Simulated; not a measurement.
**Property card for BAs**

BAs:
```xyz
2
Lattice="0.0000 2.3919 2.3919 2.3919 0.0000 2.3919 2.3919 2.3919 0.0000" Properties=species:S:1:pos:R:3 pbc="T T T"
As     3.5879     3.5879     3.5879
B      0.0000     0.0000     0.0000
```

Space group F-43m (No. 216), zinc blende; conventional cell a = b = c = 4.7839 Å, α = β = γ = 90.00°.

Method: the unnamed program at the r²SCAN level (PAW). Structure relaxed to zero pressure with the same functional. Other levels are named where they apply.

### Cell and energy

```json
{
 "volume_per_atom": "13.69 Å³",
 "density": "5.20 g/cm³"
}
```

### Electronic structure

```json
{
 "band_gap": "1.37 eV (indirect)",
 "valence_band_maximum": "at Γ",
 "conduction_band_minimum": "on the Γ–X line, 79 % of the way from Γ (6 equivalent valleys)",
 "smallest_direct_gap_on_the_standard_path": "3.44 eV",
 "electron_effective_mass": "0.21, 0.21, 1.1 mₑ (principal values)",
 "Hole effective mass, band 1 of 3 at the edge": "0.22 along [100], 1.7 along [110], 0.53 along [111] (mₑ)",
 "Hole effective mass, band 2 of 3 at the edge": "0.22 along [100], 0.22 along [110], 0.53 along [111] (mₑ)",
 "Hole effective mass, band 3 of 3 at the edge": "0.21 along [100], 0.11 along [110], 0.099 along [111] (mₑ)",
 "HSE06 gap on the r²SCAN cell": "1.83 eV",
 "Gap with spin–orbit coupling": "1.31 eV"
}
```

### Mechanics

```json
{
 "Bulk modulus (Birch–Murnaghan fit)": "141 GPa",
 "Pressure derivative B′": "4.1"
}
```

### Charges

```json
{
 "bader_charges": "As -0.21, B +0.21 e"
}
```

Measured values beside these (the calculation is for a static lattice, so differences also hold thermal and zero-point effects unless the basis says static lattice):

```tsv
quantity	measured	r²SCAN	basis and source
gap (eV)	1.82	1.37 (1.31 with spin–orbit coupling); HSE06 1.83	indirect, absorption edge; room temperature; sources disagree; as given in Joon Sang Kang, Man Li, Huan Wu et al., Applied Physics Letters (2019), arXiv:1911.11281
a (Å)	4.777	4.784	room temperature; as given in M J Lucero, T M Henderson, G E Scuseria, Journal of Physics Condensed Matter (2012), arXiv:1111.4515
B₀ (GPa)	142	141	temperature not stated; as given in PMC11618452 (zinc blende boron arsenide), quoting Tian et al.
```

The r²SCAN relaxation kept the symmetry of its start. Spin–orbit coupling is left out wherever it is not named.

Potentials: the later of the program's two PAW sets.
